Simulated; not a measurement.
Rock-salt SrS, treated with PBEsol (PAW).

Settings: plane-wave cutoff 520 eV, 10×10×10 k mesh, Fermi–Dirac smearing 0.01 eV, scalar-relativistic PAW data made under PBE.

Computed at the level's own relaxed cell.

Question: What does this level give for the smallest direct gap on the k points sampled, lattice constant a, bulk modulus, Γ–Γ gap and band gap?

Answer: 
* **smallest direct gap on the k points sampled**: 2.77 eV
* **lattice constant a**: 5.970 Å
* **bulk modulus**: 53.2 GPa
* **Γ–Γ gap**: 3.63 eV
* **band gap**: 2.29 eV

Measured, for comparison: lattice constant a 6.024 Å (temperature not stated, no zero-point or thermal correction; as tabulated in Roshan et al. (2021), arXiv:2110.13857). Computed (rounded) less measured: lattice constant a -0.9 %. A static lattice is as a rule a little smaller and stiffer than an uncorrected measurement, which narrows the difference in the lattice constant a and would widen misses of the other sign.

Spin–orbit coupling is not included.

Computed values are for the static lattice.

The result took about 24 core-seconds (a rough figure).
